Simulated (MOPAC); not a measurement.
# RM1 run of C5H12O (3-pentanol)

Aim: a geometry optimisation of C5H12O (3-pentanol). 

The results are computed with MOPAC 23.2.5.

5 further runs of the same task are left out: 5 set aside as unsound or not needed.

**The experiment to reproduce.**

From CRC Handbook of Chemistry and Physics, for the gas at 298.15 K: heat of formation -75.3 kcal/mol.

How close the calculation comes is told below.

**1. The molecule**

C5H12O has 18 atoms, charge 0, and is taken as a singlet. As SMILES, `CCC(O)CC`. All atoms were displaced at random from a relaxed shape. The run starts from this shape.

Some bond lengths: C1–C2 1.523 Å, C2–C3 1.520 Å, C3–O4 1.434 Å, C3–C5 1.526 Å, C5–C6 1.538 Å, C1–H7 1.108 Å, C1–H8 1.081 Å, C1–H9 1.078 Å, C2–H10 1.104 Å, C2–H11 1.090 Å, C3–H12 1.119 Å, O4–H13 0.962 Å, C5–H14 1.087 Å, C5–H15 1.057 Å, C6–H16 1.083 Å, C6–H17 1.089 Å. Some angles: C1–C2–C3 112.6°, C2–C3–O4 111.8°, C2–C3–C5 111.4°, O4–C3–C5 110.9°, C3–C5–C6 111.8°, C1–C2–H10 109.2°, C1–C2–H11 109.1°, C3–C2–H10 109.0°, C3–C2–H11 109.2°, C2–C1–H7 109.4°.

**2. A structure relaxation at RM1**

Input file input.mop:

```
PRECISE CHARGE=0 BONDS DISP CYCLES=300 GNORM=0.02 RM1 AUX(PRECISION=6) T=10M THREADS=1
C5H12O optimise

C     -1.250783     2.214427     0.165262
C     -0.900998     0.824076     0.679104
C      0.052819     0.082948    -0.243250
O      1.286284     0.793617    -0.417558
C      0.307475    -1.339851     0.244728
C      1.162771    -2.139789    -0.751596
H     -0.319003     2.782629    -0.024144
H     -1.795406     2.147448    -0.765900
H     -1.859544     2.764659     0.863970
H     -0.440658     0.911333     1.678299
H     -1.816705     0.243129     0.790007
H     -0.355806     0.068239    -1.285318
H      1.684714     0.835962     0.456692
H     -0.646335    -1.847610     0.358458
H      0.790677    -1.302149     1.184415
H      0.632744    -2.269249    -1.686801
H      2.090025    -1.605518    -0.951475
H      1.402397    -3.114585    -0.331742
```

Run with:

```console
$ mopac input.mop
```

input.out:

```text
MOPAC v23.2.5
RM1 CALCULATION RESULTS

 *  RM1        - The RM1 Hamiltonian to be used
 *
 *
 *
 *                 CHARGE ON SYSTEM = 0
 *
 *
 *
 *  PRECISE    - TIGHTER CRITERIA TO BE USED
 *  THREADS=1  - MULTI-THREADING NOT USED
 *  CYCLES=    - DO A MAXIMUM OF 300 STEPS
 *  GNORM      - EXIT WHEN GRADIENT NORM DROPS BELOW 0.020
 *  AUX        - OUTPUT AUXILIARY INFORMATION
 *  DISP       - PRINT DISPERSION AND HYDROGEN BOND ENERGIES
 *  BONDS      - FINAL BOND-ORDER MATRIX TO BE PRINTED
PRECISE CHARGE=0 BONDS DISP CYCLES=300 GNORM=0.02 RM1 AUX(PRECISION=6) T=10M THREADS=1
 C5H12O optimise

   ATOM   CHEMICAL          X               Y               Z
  NUMBER   SYMBOL      (ANGSTROMS)     (ANGSTROMS)     (ANGSTROMS)

     1       C         -1.25078300  *   2.21442700  *   0.16526200  *
     2       C         -0.90099800  *   0.82407600  *   0.67910400  *
     3       C          0.05281900  *   0.08294800  *  -0.24325000  *
     4       O          1.28628400  *   0.79361700  *  -0.41755800  *
     5       C          0.30747500  *  -1.33985100  *   0.24472800  *
     6       C          1.16277100  *  -2.13978900  *  -0.75159600  *
     7       H         -0.31900300  *   2.78262900  *  -0.02414400  *
     8       H         -1.79540600  *   2.14744800  *  -0.76590000  *
     9       H         -1.85954400  *   2.76465900  *   0.86397000  *
    10       H         -0.44065800  *   0.91133300  *   1.67829900  *
    11       H         -1.81670500  *   0.24312900  *   0.79000700  *
    12       H         -0.35580600  *   0.06823900  *  -1.28531800  *
    13       H          1.68471400  *   0.83596200  *   0.45669200  *
    14       H         -0.64633500  *  -1.84761000  *   0.35845800  *
    15       H          0.79067700  *  -1.30214900  *   1.18441500  *
    16       H          0.63274400  *  -2.26924900  *  -1.68680100  *
    17       H          2.09002500  *  -1.60551800  *  -0.95147500  *
    18       H          1.40239700  *  -3.11458500  *  -0.33174200  *

          CARTESIAN COORDINATES

    NO.       ATOM           X           Y           Z

     1         C         -1.2508      2.2144      0.1653
     2         C         -0.9010      0.8241      0.6791
     3         C          0.0528      0.0829     -0.2433
     4         O          1.2863      0.7936     -0.4176
     5         C          0.3075     -1.3399      0.2447
     6         C          1.1628     -2.1398     -0.7516
     7         H         -0.3190      2.7826     -0.0241
     8         H         -1.7954      2.1474     -0.7659
     9         H         -1.8595      2.7647      0.8640
    10         H         -0.4407      0.9113      1.6783
    11         H         -1.8167      0.2431      0.7900
    12         H         -0.3558      0.0682     -1.2853
    13         H          1.6847      0.8360      0.4567
    14         H         -0.6463     -1.8476      0.3585
    15         H          0.7907     -1.3021      1.1844
    16         H          0.6327     -2.2692     -1.6868
    17         H          2.0900     -1.6055     -0.9515
    18         H          1.4024     -3.1146     -0.3317

           Empirical Formula: C5 H12 O  =    18 atoms

      MOLECULAR POINT GROUP   :   Cs

      RHF CALCULATION, NO. OF DOUBLY OCCUPIED LEVELS = 19

          Geometry optimization using EF

          DIAGONAL MATRIX USED AS START HESSIAN

 CYCLE:     1 TIME:   0.008 TIME LEFT: 10.00M  GRAD.:   105.791 HEAT: -72.05102
 CYCLE:     2 TIME:   0.008 TIME LEFT: 10.00M  GRAD.:    77.223 HEAT: -74.13155
 CYCLE:     3 TIME:   0.008 TIME LEFT: 10.00M  GRAD.:    27.665 HEAT: -75.69532
 CYCLE:     4 TIME:   0.008 TIME LEFT: 10.00M  GRAD.:    32.108 HEAT: -75.76905
 CYCLE:     5 TIME:   0.004 TIME LEFT: 10.00M  GRAD.:    25.852 HEAT: -75.94208
 CYCLE:     6 TIME:   0.012 TIME LEFT: 10.00M  GRAD.:    12.566 HEAT: -76.12464
 CYCLE:     7 TIME:   0.008 TIME LEFT: 10.00M  GRAD.:    10.815 HEAT: -76.15456
 CYCLE:     8 TIME:   0.004 TIME LEFT: 10.00M  GRAD.:     7.699 HEAT: -76.19394
 CYCLE:     9 TIME:   0.008 TIME LEFT: 10.00M  GRAD.:     6.377 HEAT: -76.20981
 CYCLE:    10 TIME:   0.004 TIME LEFT: 10.00M  GRAD.:     6.436 HEAT: -76.21957
 CYCLE:    11 TIME:   0.004 TIME LEFT: 10.00M  GRAD.:     5.362 HEAT: -76.22962
 CYCLE:    12 TIME:   0.004 TIME LEFT: 10.00M  GRAD.:     6.365 HEAT: -76.23048
 CYCLE:    13 TIME:   0.004 TIME LEFT: 10.00M  GRAD.:     5.610 HEAT: -76.23478
 CYCLE:    14 TIME:   0.004 TIME LEFT: 10.00M  GRAD.:     5.651 HEAT: -76.23614
 CYCLE:    15 TIME:   0.004 TIME LEFT: 10.00M  GRAD.:     5.766 HEAT: -76.23820
 CYCLE:    16 TIME:   0.008 TIME LEFT: 10.00M  GRAD.:     4.695 HEAT: -76.24249
 CYCLE:    17 TIME:   0.004 TIME LEFT: 10.00M  GRAD.:     3.306 HEAT: -76.24746
 CYCLE:    18 TIME:   0.004 TIME LEFT: 10.00M  GRAD.:     2.785 HEAT: -76.24977
 CYCLE:    19 TIME:   0.004 TIME LEFT: 10.00M  GRAD.:     1.824 HEAT: -76.25246
 CYCLE:    20 TIME:   0.004 TIME LEFT: 10.00M  GRAD.:     1.502 HEAT: -76.25442
 CYCLE:    21 TIME:   0.004 TIME LEFT: 10.00M  GRAD.:     1.572 HEAT: -76.25733
 CYCLE:    22 TIME:   0.004 TIME LEFT: 10.00M  GRAD.:     1.911 HEAT: -76.26348
 CYCLE:    23 TIME:   0.004 TIME LEFT: 10.00M  GRAD.:     2.720 HEAT: -76.26671
 CYCLE:    24 TIME:   0.008 TIME LEFT: 10.00M  GRAD.:     1.863 HEAT: -76.27081
 CYCLE:    25 TIME:   0.004 TIME LEFT: 10.00M  GRAD.:     2.090 HEAT: -76.27604
 CYCLE:    26 TIME:   0.004 TIME LEFT: 10.00M  GRAD.:     2.443 HEAT: -76.28547
 CYCLE:    27 TIME:   0.004 TIME LEFT: 10.00M  GRAD.:     1.843 HEAT: -76.29265
 CYCLE:    28 TIME:   0.004 TIME LEFT: 10.00M  GRAD.:     1.341 HEAT: -76.29698
 CYCLE:    29 TIME:   0.004 TIME LEFT: 10.00M  GRAD.:     1.747 HEAT: -76.30283
 CYCLE:    30 TIME:   0.004 TIME LEFT: 10.00M  GRAD.:     1.523 HEAT: -76.30629
 CYCLE:    31 TIME:   0.008 TIME LEFT: 10.00M  GRAD.:     0.975 HEAT: -76.30886
 CYCLE:    32 TIME:   0.004 TIME LEFT: 10.00M  GRAD.:     1.142 HEAT: -76.31119
 CYCLE:    33 TIME:   0.004 TIME LEFT: 10.00M  GRAD.:     1.546 HEAT: -76.31436
 CYCLE:    34 TIME:   0.004 TIME LEFT: 10.00M  GRAD.:     1.423 HEAT: -76.31759
 CYCLE:    35 TIME:   0.004 TIME LEFT: 10.00M  GRAD.:     1.084 HEAT: -76.32101
 CYCLE:    36 TIME:   0.004 TIME LEFT: 10.00M  GRAD.:     0.901 HEAT: -76.32281
 CYCLE:    37 TIME:   0.008 TIME LEFT: 10.00M  GRAD.:     0.880 HEAT: -76.32501
 CYCLE:    38 TIME:   0.004 TIME LEFT: 10.00M  GRAD.:     0.638 HEAT: -76.32574
 CYCLE:    39 TIME:   0.004 TIME LEFT: 10.00M  GRAD.:     0.549 HEAT: -76.32669
 CYCLE:    40 TIME:   0.004 TIME LEFT: 10.00M  GRAD.:     0.360 HEAT: -76.32695
 CYCLE:    41 TIME:   0.004 TIME LEFT: 10.00M  GRAD.:     0.202 HEAT: -76.32715
 CYCLE:    42 TIME:   0.004 TIME LEFT: 10.00M  GRAD.:     0.229 HEAT: -76.32724
 CYCLE:    43 TIME:   0.004 TIME LEFT: 10.00M  GRAD.:     0.335 HEAT: -76.32744
 CYCLE:    44 TIME:   0.004 TIME LEFT: 10.00M  GRAD.:     0.284 HEAT: -76.32756
 CYCLE:    45 TIME:   0.008 TIME LEFT: 10.00M  GRAD.:     0.419 HEAT: -76.32794
 CYCLE:    46 TIME:   0.004 TIME LEFT: 10.00M  GRAD.:     0.350 HEAT: -76.32809
 CYCLE:    47 TIME:   0.004 TIME LEFT: 10.00M  GRAD.:     0.374 HEAT: -76.32855
 CYCLE:    48 TIME:   0.004 TIME LEFT: 10.00M  GRAD.:     0.348 HEAT: -76.32876
 CYCLE:    49 TIME:   0.004 TIME LEFT: 10.00M  GRAD.:     0.409 HEAT: -76.32936
 CYCLE:    50 TIME:   0.004 TIME LEFT: 10.00M  GRAD.:     0.310 HEAT: -76.32959
 CYCLE:    51 TIME:   0.008 TIME LEFT: 10.00M  GRAD.:     0.234 HEAT: -76.32982
 CYCLE:    52 TIME:   0.004 TIME LEFT: 10.00M  GRAD.:     0.175 HEAT: -76.32995
 CYCLE:    53 TIME:   0.004 TIME LEFT: 10.00M  GRAD.:     0.105 HEAT: -76.33002
 CYCLE:    54 TIME:   0.004 TIME LEFT: 10.00M  GRAD.:     0.077 HEAT: -76.33005
 CYCLE:    55 TIME:   0.004 TIME LEFT: 10.00M  GRAD.:     0.060 HEAT: -76.33006
 CYCLE:    56 TIME:   0.004 TIME LEFT: 10.00M  GRAD.:     0.054 HEAT: -76.33007
 CYCLE:    57 TIME:   0.004 TIME LEFT: 10.00M  GRAD.:     0.042 HEAT: -76.33008
 CYCLE:    58 TIME:   0.004 TIME LEFT: 10.00M  GRAD.:     0.035 HEAT: -76.33008
 CYCLE:    59 TIME:   0.004 TIME LEFT: 10.00M  GRAD.:     0.049 HEAT: -76.33009
 CYCLE:    60 TIME:   0.004 TIME LEFT: 10.00M  GRAD.:     0.032 HEAT: -76.33009
 CYCLE:    61 TIME:   0.004 TIME LEFT: 10.00M  GRAD.:     0.028 HEAT: -76.33009
 CYCLE:    62 TIME:   0.004 TIME LEFT: 10.00M  GRAD.:     0.024 HEAT: -76.33009
 CYCLE:    63 TIME:   0.004 TIME LEFT:  9.99M  GRAD.:     0.019 HEAT: -76.33009

     GRADIENT =  0.01938 IS LESS THAN CUTOFF =  0.02000

 -------------------------------------------------------------------------------
 PRECISE CHARGE=0 BONDS DISP CYCLES=300 GNORM=0.02 RM1 AUX(PRECISION=6) T=10M THREADS=1
 C5H12O optimise

     GEOMETRY OPTIMISED USING EIGENVECTOR FOLLOWING (EF).
     SCF FIELD WAS ACHIEVED

                              RM1 CALCULATION

          FINAL HEAT OF FORMATION =        -76.33009 KCAL/MOL =    -319.36512 KJ/MOL

          TOTAL ENERGY            =     -25711.64942 KCAL/MOL = ELECTRONIC ENERGY + CORE-CORE REPULSION
          ENERGY OF ATOMS         =      25635.31932 KCAL/MOL
                              SUM =        -76.33009 KCAL/MOL
          DISPERSION ENERGY       =          0.00000 KCAL/MOL
                              SUM =        -76.33009 KCAL/MOL = FINAL HEAT OF FORMATION

          TOTAL ENERGY            =      -1114.96265 EV
          ELECTRONIC ENERGY       =      -4734.00487 EV
          CORE-CORE REPULSION     =       3619.04222 EV
          COSMO AREA              =        142.77 SQUARE ANGSTROMS
          COSMO VOLUME            =        134.18 CUBIC ANGSTROMS

          GRADIENT NORM           =          0.01938          =       0.00457 PER ATOM
          IONIZATION POTENTIAL    =         10.699903 EV
          HOMO LUMO ENERGIES (EV) =        -10.700  3.672
          NO. OF FILLED LEVELS    =         19
          MOLECULAR WEIGHT        =         88.1492         POINT GROUP:  Cs

          MOLECULAR DIMENSIONS (Angstroms)

            Atom       Atom       Distance
            H    18    H     9     6.85765
            H    11    H    13     3.37379
            H    10    H    12     2.84911

          SCF CALCULATIONS        =         70

          WALL-CLOCK TIME         =      0.316 SECONDS
          COMPUTATION TIME        =      0.316 SECONDS

   ATOM   CHEMICAL          X               Y               Z
  NUMBER   SYMBOL      (ANGSTROMS)     (ANGSTROMS)     (ANGSTROMS)

     1       C         -1.20743625  *   2.21958100  *   0.17987558  *
     2       C         -0.90158735  *   0.82387499  *   0.69342997  *
     3       C          0.03217667  *   0.07588741  *  -0.27473369  *
     4       O          1.22060030  *   0.77495586  *  -0.47213470  *
     5       C          0.30162583  *  -1.34848670  *   0.24231072  *
     6       C          1.18986602  *  -2.11456668  *  -0.72175923  *
     7       H         -0.30072055  *   2.83170627  *   0.06797352  *
     8       H         -1.69865217  *   2.20183107  *  -0.80380370  *
     9       H         -1.87763217  *   2.76646169  *   0.85888979  *
    10       H         -0.45691406  *   0.87496830  *   1.70960699  *
    11       H         -1.84154779  *   0.24927683  *   0.82701270  *
    12       H         -0.41351771  *   0.04262144  *  -1.30339852  *
    13       H          1.67253995  *   0.85096440  *   0.37406090  *
    14       H         -0.65991322  *  -1.88348546  *   0.38635596  *
    15       H          0.76155898  *  -1.32078725  *   1.25257734  *
    16       H          0.73585411  *  -2.20922683  *  -1.71883735  *
    17       H          2.16652085  *  -1.62987936  *  -0.86520810  *
    18       H          1.39153663  *  -3.13579581  *  -0.36719477  *

                             CARTESIAN COORDINATES

   1    C       -1.207436248     2.219581003     0.179875584
   2    C       -0.901587348     0.823874991     0.693429972
   3    C        0.032176665     0.075887411    -0.274733691
   4    O        1.220600298     0.774955861    -0.472134701
   5    C        0.301625833    -1.348486696     0.242310721
   6    C        1.189866017    -2.114566682    -0.721759228
   7    H       -0.300720551     2.831706270     0.067973517
   8    H       -1.698652168     2.201831070    -0.803803697
   9    H       -1.877632171     2.766461689     0.858889788
  10    H       -0.456914058     0.874968304     1.709606989
  11    H       -1.841547785     0.249276829     0.827012695
  12    H       -0.413517710     0.042621438    -1.303398516
  13    H        1.672539947     0.850964397     0.374060899
  14    H       -0.659913223    -1.883485457     0.386355965
  15    H        0.761558976    -1.320787245     1.252577339
  16    H        0.735854110    -2.209226834    -1.718837345
  17    H        2.166520855    -1.629879364    -0.865208103
  18    H        1.391536626    -3.135795810    -0.367194770

           Empirical Formula: C5 H12 O  =    18 atoms

      MOLECULAR POINT GROUP   :   Cs

                  EIGENVALUES
 -37.62225 -32.43163 -31.48003 -25.90208 -22.02765 -21.50548 -16.71063 -16.46809
 -15.66280 -14.47458 -13.84623 -13.66157 -12.92256 -12.70595 -12.45237 -11.69172
 -11.54707 -11.49774 -10.69990   3.67213   3.75065   4.12929   4.16484   4.17601
   4.59185   4.64229   4.74455   4.85815   5.02416   5.06373   5.15274   5.19171
   5.23463   5.63166   5.64123   6.37937

              NET ATOMIC CHARGES AND DIPOLE CONTRIBUTIONS

  ATOM NO.   TYPE          CHARGE      No. of ELECS.   s-Pop       p-Pop
    1          C          -0.168989        4.1690     1.15372     3.01527
    2          C          -0.165970        4.1660     1.17742     2.98855
    3          C           0.080723        3.9193     1.18554     2.73374
    4          O          -0.331132        6.3311     1.85217     4.47896
    5          C          -0.165907        4.1659     1.17741     2.98849
    6          C          -0.169028        4.1690     1.15373     3.01530
    7          H           0.068804        0.9312     0.93120
    8          H           0.060445        0.9396     0.93955
    9          H           0.054008        0.9460     0.94599
   10          H           0.063826        0.9362     0.93617
   11          H           0.069977        0.9300     0.93002
   12          H           0.095312        0.9047     0.90469
   13          H           0.190887        0.8091     0.80911
   14          H           0.069940        0.9301     0.93006
   15          H           0.063817        0.9362     0.93618
   16          H           0.060370        0.9396     0.93963
   17          H           0.068915        0.9311     0.93108
   18          H           0.054001        0.9460     0.94600
 DIPOLE           X         Y         Z       TOTAL
 POINT-CHG.    -0.628    -0.457     0.532     0.941
 HYBRID         0.000    -0.149     0.723     0.738
 SUM           -0.627    -0.606     1.255     1.528

          ATOMIC ORBITAL ELECTRON POPULATIONS

     Atom    s        px        py        pz
    1  C   1.15372   1.03103   0.96384   1.02039
    2  C   1.17742   1.01459   0.97861   0.99536
    3  C   1.18554   0.85601   0.89000   0.98773
    4  O   1.85217   1.35109   1.77589   1.35198
    5  C   1.17741   1.01586   0.97603   0.99660
    6  C   1.15373   1.01190   1.00419   0.99921
    7  H   0.93120
    8  H   0.93955
    9  H   0.94599
   10  H   0.93617
   11  H   0.93002
   12  H   0.90469
   13  H   0.80911
   14  H   0.93006
   15  H   0.93618
   16  H   0.93963
   17  H   0.93108
   18  H   0.94600

          BONDING CONTRIBUTION OF EACH M.O.

  1.3449  1.3496  1.8244  1.7723  1.8784  1.8996  1.7578  1.8221  1.7319  2.0028
  2.0607  1.7332  1.9871  1.8166  1.5684  1.9226  2.0339  1.9893  1.2123 -1.9258
 -1.9725 -2.0608 -1.9390 -1.9439 -1.9509 -1.9458 -1.9614 -2.0287 -1.9785 -1.9622
 -1.9987 -2.0552 -1.9863 -2.0375 -2.0330 -1.9276

            (VALENCIES)   BOND ORDERS

     1  C     (3.971)     2  C 1.002     9  H 0.986     8  H 0.985     7  H 0.984

     2  C     (3.966)     1  C 1.002    11  H 0.977    10  H 0.976     3  C 0.962     4  O 0.022

     3  C     (3.916)     4  O 1.001     2  C 0.962     5  C 0.962    12  H 0.953

     4  O     (2.004)     3  C 1.001    13  H 0.938     5  C 0.022     2  C 0.022

     5  C     (3.966)     6  C 1.002    14  H 0.977    15  H 0.976     3  C 0.962     4  O 0.022

     6  C     (3.971)     5  C 1.002    18  H 0.986    16  H 0.985    17  H 0.984

     7  H     (0.995)     1  C 0.984

     8  H     (0.996)     1  C 0.985

     9  H     (0.997)     1  C 0.986

    10  H     (0.996)     2  C 0.976

    11  H     (0.995)     2  C 0.977

    12  H     (0.991)     3  C 0.953    13  H 0.015

    13  H     (0.964)     4  O 0.938    12  H 0.015

    14  H     (0.995)     5  C 0.977

    15  H     (0.996)     5  C 0.976

    16  H     (0.996)     6  C 0.985

    17  H     (0.995)     6  C 0.984

    18  H     (0.997)     6  C 0.986

 *                    *
 * JOB ENDED NORMALLY *
 *                    *

 TOTAL JOB TIME:             0.32 SECONDS

 == MOPAC DONE ==
```

Run time: 0.34 s. Hardware: 1 thread of Arm Neoverse N1, shared host.

Steps, from the record of the run:

```
step  energy from the first frame kept (eV)  largest force (eV/Å)
   0                                 0.0000                2.2172
   3                                -0.1612                0.7968
   6                                -0.1779                0.2246
   9                                -0.1808                0.1246
  12                                -0.1814                0.1023
  15                                -0.1818                0.1260
  18                                -0.1822                0.0375
  21                                -0.1827                0.0417
  24                                -0.1832                0.0459
  27                                -0.1841                0.0273
  30                                -0.1846                0.0177
  33                                -0.1850                0.0284
  36                                -0.1853                0.0204
  39                                -0.1854                0.0075
  42                                -0.1854                0.0063
  45                                -0.1855                0.0060
  48                                -0.1855                0.0075
  51                                -0.1856                0.0028
  54                                -0.1856                0.0010
  57                                -0.1856                0.0008
  60                                -0.1856                0.0004
  62                                -0.1856                0.0003
```

After the run. Some bond lengths: C1–C2 1.518 Å, C2–C3 1.539 Å, C3–O4 1.393 Å, C3–C5 1.539 Å, C5–C6 1.518 Å, C1–H7 1.100 Å, C1–H8 1.100 Å, C1–H9 1.100 Å, C2–H10 1.110 Å, C2–H11 1.110 Å, C3–H12 1.122 Å, O4–H13 0.962 Å, C5–H14 1.110 Å, C5–H15 1.110 Å, C6–H16 1.100 Å, C6–H17 1.100 Å. Some angles: C1–C2–C3 110.9°, C2–C3–O4 111.3°, C2–C3–C5 110.2°, O4–C3–C5 111.3°, C3–C5–C6 110.9°, C1–C2–H10 110.4°, C1–C2–H11 110.2°, C3–C2–H10 110.8°, C3–C2–H11 109.8°, C2–C1–H7 112.3°.

**3. What came out**

At RM1:

| quantity | value |
| --- | --- |
| total energy at the end | -40.97412 Eh |
| dipole moment | 1.53 D |
| HOMO energy | -10.70 eV |
| LUMO energy | 3.67 eV |
| HOMO–LUMO gap | 14.37 eV |
| heat of formation | -76.3 kcal/mol |

**Reading.** At the final geometry: Some bond lengths: C1–C2 1.518 Å, C2–C3 1.539 Å, C3–O4 1.393 Å, C3–C5 1.539 Å, C5–C6 1.518 Å, C1–H7 1.100 Å, C1–H8 1.100 Å, C1–H9 1.100 Å, C2–H10 1.110 Å, C2–H11 1.110 Å, C3–H12 1.122 Å, O4–H13 0.962 Å, C5–H14 1.110 Å, C5–H15 1.110 Å, C6–H16 1.100 Å, C6–H17 1.100 Å. Some angles: C1–C2–C3 110.9°, C2–C3–O4 111.3°, C2–C3–C5 110.2°, O4–C3–C5 111.3°, C3–C5–C6 110.9°, C1–C2–H10 110.4°, C1–C2–H11 110.2°, C3–C2–H10 110.8°, C3–C2–H11 109.8°, C2–C1–H7 112.3°. The optimisation took 62 steps and changed the energy by -0.186 eV. The measured heat of formation at 298 K is -75.3 kcal/mol (CRC Handbook of Chemistry and Physics); the method is off by -1.1 kcal/mol.
